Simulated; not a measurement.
**The cluster TeAu₂: one molecule under many settings**

How do the results and run time of the cluster TeAu₂ respond when the settings are drawn wide?

The runs use an electronic-structure code, Gaussian basis; the settings change from run to run.

## (1) The geometry

The geometry comes from an earlier relaxation with PBE0-D4 in a triple-zeta def2 set; it is a stationary point. Au, Te take a core potential in def2 sets; no spin-orbit term is included.

3 atoms, charge 0, spin multiplicity 1.

Atoms are counted from 1 here; the program's logs count them from 0.

Bond lengths: Au1–Te3 2.513 Å, Au2–Te3 2.513 Å. Angles: Au1–Te3–Au2 86.8°.

## (2) r2SCAN/def2-SVP

Options: charge -1, multiplicity 2, the search for lower states set to off.

File in.yaml:

```yaml
crystal:
  periodic: [false, false, false]
  atoms:
    - {symbol: Au, position_ang: [-1.783954, -0.395488, 0.108821]}
    - {symbol: Au, position_ang: [1.272058, 1.071275, 0.764850]}
    - {symbol: Te, position_ang: [0.511896, -0.675786, -0.873661]}
basis:
  gaussian: {orbitals: def2-SVP}
total_charge: -1
magnetization: {spin_polarized: true, initial_magnetization: 1}
hamiltonian: {xc: {name: r2SCAN}}
scf: {lower_state_search: off}
output: {forces: true}
```

Command:

```sh
dft run in.yaml --threads 4 --pin off --events-out ev --progress --plain --max-ram 3916MiB
```

The program printed:

```text
Functional definition: r2SCAN
  name "r2SCAN"
  cite "Furness, Kaplan, Ning, Perdew & Sun, J. Phys. Chem. Lett. 11, 8208 (2020) doi:10.1021/acs.jpclett.0c02405"
  cite "Furness, Kaplan, Ning, Perdew & Sun, J. Phys. Chem. Lett. 11, 9248 (2020) doi:10.1021/acs.jpclett.0c03077"
  parent r2scan
  parameter k0 = 0.174
  parameter k1 = 0.065
  parameter a1 = 4.9479
  exchange = r2scan_x(k0 = k0, k1 = k1, a1 = a1)
  correlation = r2scan_c
these checks for a lower state are left out or cut short: stability, starts, cluster_reference, orbital_swaps, neighbouring_geometries, increment
960 factors; their error is unknown
mean field evaluation 1: about -14687.9661 eV, gradient 1.5e1 eV
mean field evaluation 2: about -14684.2301 eV, gradient 3.0e1 eV
mean field evaluation 4: about -14689.1243 eV, gradient 3.0e0 eV
mean field evaluation 8: about -14689.1910 eV, gradient 1.7e-1 eV
mean field evaluation 16: about -14689.1755 eV, gradient 9.9e-3 eV
mean field -14689.17551905 eV, -539.8172436442 hartree, gradient 1.1e-6 eV, S^2 0.765325; 0 other end points of the search recorded, 0 dependent functions left out
the calculation of the forces begins
reference -14689.17553502 eV, -539.8172442311 hartree; 32, 31 occupied and 58, 59 virtual orbitals, 960 factors
Total energy: -14689.17553502 eV, -539.8172442311 hartree
Atom 0 at    -1.783954    -0.395488     0.108821 Å, force    -1.030491    -0.008502     0.297625 eV/Å
Atom 1 at     1.272058     1.071275     0.764850 Å, force     0.490424     0.721475     0.624116 eV/Å
Atom 2 at     0.511896    -0.675786    -0.873661 Å, force     0.540066    -0.712973    -0.921741 eV/Å
Dipole moment:    -0.063841     0.084280     0.108959 e Å
Checks for a lower state left out: stability, starts, cluster_reference, orbital_swaps, neighbouring_geometries, increment
```

Run time: 5.5 s. Hardware: 4 threads of Arm Neoverse N1, shared host.

Largest force 1.284 eV/Å, ⟨S²⟩ 0.765.

## (3) PBE/def2-TZVPD

This run has multiplicity 3, a point charge of 1.00 e beside it, D3(BJ) with three-body dispersion.

File in.yaml:

```yaml
crystal:
  periodic: [false, false, false]
  atoms:
    - {symbol: Au, position_ang: [-1.783954, -0.395488, 0.108821]}
    - {symbol: Au, position_ang: [1.272058, 1.071275, 0.764850]}
    - {symbol: Te, position_ang: [0.511896, -0.675786, -0.873661]}
basis:
  gaussian: {orbitals: def2-TZVPD, point_charges: [{charge: 1.00, position_ang: [4.118, 0.200, 0.711]}]}
magnetization: {spin_polarized: true, initial_magnetization: 2}
hamiltonian: {xc: {name: PBE}, dispersion: d3bjatm}
scf: {omitted_lower_state_checks: [starts]}
output: {forces: true}
```

Launched as before.

The program printed, shortened:

```text
Functional definition: PBE
  name "PBE"
  cite "Perdew, Burke & Ernzerhof, Phys. Rev. Lett. 77, 3865 (1996) doi:10.1103/PhysRevLett.77.3865"
  parent pbe
[...]
1185 factors; their error is unknown
[...]
mean field -14684.83607897 eV, -539.6577721627 hartree, gradient 8.9e-6 eV, S^2 2.006735; 0 other end points of the search recorded, 0 dependent functions left out
[...]
reference -14684.83612062 eV, -539.6577736933 hartree; 32, 30 occupied and 113, 115 virtual orbitals, 1185 factors
Total energy: -14684.96175966 eV, -539.6623908428 hartree
Atom 0 at    -1.783954    -0.395488     0.108821 Å, force    -0.022192    -0.032975    -0.070010 eV/Å
Atom 1 at     1.272058     1.071275     0.764850 Å, force     2.088370    -0.061113     0.440401 eV/Å
Atom 2 at     0.511896    -0.675786    -0.873661 Å, force    -0.570049    -0.544483    -0.518375 eV/Å
Dipole moment:    -2.097088    -0.454546    -0.500036 e Å
Checks for a lower state left out: starts
```

Wall time 6 s (4 threads of Arm Neoverse N1, shared host).

Largest force 2.135 eV/Å, dipole 10.58 D, ⟨S²⟩ 2.007.

## (4) PBE0/def2-mTZVP

Set apart from the defaults: D4 dispersion.

File in.yaml:

```yaml
crystal:
  periodic: [false, false, false]
  atoms:
    - {symbol: Au, position_ang: [-1.783954, -0.395488, 0.108821]}
    - {symbol: Au, position_ang: [1.272058, 1.071275, 0.764850]}
    - {symbol: Te, position_ang: [0.511896, -0.675786, -0.873661]}
basis:
  gaussian: {orbitals: def2-mTZVP}
hamiltonian: {xc: {name: PBE0}, dispersion: d4}
output: {forces: true}
```

Same command.

The program printed, shortened:

```text
Functional definition: PBE0
  name "PBE0"
  cite "Adamo & Barone, J. Chem. Phys. 110, 6158 (1999) doi:10.1063/1.478522"
  cite "Perdew, Burke & Ernzerhof, Phys. Rev. Lett. 77, 3865 (1996) doi:10.1103/PhysRevLett.77.3865"
  parent pbe
[...]
1274 factors; integrals over basis functions are off by at most 7.4e-5 eV
[...]
mean field -14681.94629823 eV, -539.5515746795 hartree, gradient 1.4e-5 eV, S^2 0.000000; 0 other end points of the search recorded, 0 dependent functions left out
[...]
reference -14681.94632673 eV, -539.5515757267 hartree; 31, 31 occupied and 77, 77 virtual orbitals, 1274 factors
Total energy: -14682.07236566 eV, -539.5562075718 hartree
Atom 0 at    -1.783954    -0.395488     0.108821 Å, force    -0.294493     0.029337     0.118961 eV/Å
Atom 1 at     1.272058     1.071275     0.764850 Å, force     0.104860     0.221010     0.204689 eV/Å
Atom 2 at     0.511896    -0.675786    -0.873661 Å, force     0.189633    -0.250346    -0.323650 eV/Å
Dipole moment:    -0.190824     0.251918     0.325682 e Å
```

Wall time 3.7 s (4 threads of Arm Neoverse N1, shared host).

Largest force 0.451 eV/Å, dipole 2.18 D.

## (5) CAM-B3LYP/def2-mTZVPP

Options: D3(BJ) dispersion, the search for lower states set to light.

Changes to in.yaml since step 4:

```diff
@@ -7,4 +7,5 @@
 basis:
-  gaussian: {orbitals: def2-mTZVP}
-hamiltonian: {xc: {name: PBE0}, dispersion: d4}
+  gaussian: {orbitals: def2-mTZVPP}
+hamiltonian: {xc: {name: CAM-B3LYP}, dispersion: d3bj}
+scf: {lower_state_search: light}
 output: {forces: true}
```

Launched as before.

The program printed, shortened:

```text
Functional definition: CAM-B3LYP
  name "CAM-B3LYP"
  cite "Yanai, Tew & Handy, Chem. Phys. Lett. 393, 51 (2004) doi:10.1016/j.cplett.2004.06.011"
  cite "Iikura, Tsuneda, Yanai & Hirao, J. Chem. Phys. 115, 3540 (2001) doi:10.1063/1.1383587"
  cite "Becke, Phys. Rev. A 38, 3098 (1988) doi:10.1103/PhysRevA.38.3098"
  cite "Lee, Yang & Parr, Phys. Rev. B 37, 785 (1988) doi:10.1103/PhysRevB.37.785"
  cite "Vosko, Wilk & Nusair, Can. J. Phys. 58, 1200 (1980) doi:10.1139/p80-159"
[...]
  # Exact exchange under (alpha + beta erf(omega r))/r, Becke's under what is left of 1/r.
[...]
1274 factors; integrals over basis functions are off by at most 7.4e-5 eV
300 factors; integrals over basis functions are off by at most 2.6e-5 eV
[...]
mean field -14678.96823827 eV, -539.4421329945 hartree, gradient 3.8e-5 eV, S^2 0.000000; 0 other end points of the search recorded, 0 dependent functions left out
[...]
reference -14678.96834094 eV, -539.4421367675 hartree; 31, 31 occupied and 77, 77 virtual orbitals, 1274 factors
Total energy: -14679.12822989 eV, -539.4480125781 hartree
Atom 0 at    -1.783954    -0.395488     0.108821 Å, force    -0.397227     0.030375     0.150646 eV/Å
Atom 1 at     1.272058     1.071275     0.764850 Å, force     0.151656     0.293817     0.268474 eV/Å
Atom 2 at     0.511896    -0.675786    -0.873661 Å, force     0.245571    -0.324192    -0.419120 eV/Å
Dipole moment:    -0.208754     0.275589     0.356285 e Å
```

It took 4.1 s on 4 threads of Arm Neoverse N1, shared host.

Largest force 0.584 eV/Å, dipole 2.38 D.

## (6) All runs side by side

```
                level  charge  multiplicity               geometry  functions  energy (eV)   time
      r2SCAN/def2-SVP      -1             2                relaxed         90   -14689.176  5.5 s
       PBE/def2-TZVPD       0             3  relaxed, point charge        145   -14684.962    6 s
      PBE0/def2-mTZVP       0             1                relaxed        108   -14682.072  3.7 s
CAM-B3LYP/def2-mTZVPP       0             1                relaxed        108   -14679.128  4.1 s
```

## (7) Outcome

| quantity | value |
| --- | --- |
| runs | 4 |
| quickest | PBE0/def2-mTZVP, 3.7 s |
| slowest | PBE/def2-TZVPD, 6 s |
| spread of total energies, same state and geometry | 2.9 eV |
| dipole, same state and geometry | 2.18 to 2.38 D |

**Reading.** The times lie within a factor of two. Total energies at one charge and spin differ by 3 eV between levels, so only differences within one level mean anything. At the PBE0-D4/def2-TZVP geometry and in the same state, runs without warnings or point charges leave forces up to 0.58 eV/Å (CAM-B3LYP/def2-mTZVPP).
